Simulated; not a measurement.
**fcc Pb**

All values below come from PBE (plane waves, PAW).

Numerical settings: plane-wave cutoff 520 eV, 22×22×22 k mesh, Fermi–Dirac smearing of a width set by the program, scalar-relativistic PAW data made under PBE.

Cell (relaxed at this level):

```xyz
1
Lattice="0.0000 2.5202 2.5202 2.5202 0.0000 2.5202 2.5202 2.5202 0.0000" Properties=species:S:1:pos:R:3 pbc="T T T"
Pb     0.0000     0.0000     0.0000
```

```
Item                                         Value
----------------------------------------  --------
elastic constant C11                      47.1 GPa
elastic constant C12                      35.7 GPa
elastic constant C44                      16.6 GPa
Voigt–Reuss–Hill bulk modulus             39.5 GPa
polycrystal shear modulus (Hill average)  10.9 GPa
Young modulus                             29.8 GPa
Poisson ratio                                0.374
```

Measured, for comparison: elastic constant C11 50 GPa, elastic constant C12 42 GPa, elastic constant C44 15 GPa (temperature not stated, no zero-point or thermal correction; as tabulated in Brink et al. (2023), arXiv:2211.14170). Computed (rounded) less measured: elastic constant C11 -6 %, elastic constant C12 -15 %, elastic constant C44 +11 %.

Elastic constants are with the ions relaxed.

Spin–orbit coupling is not included; it can shift volumes and moduli of such heavy elements.

The computed numbers hold no vibrational or temperature effects.

The program is a quantum-chemistry and plane-wave code.
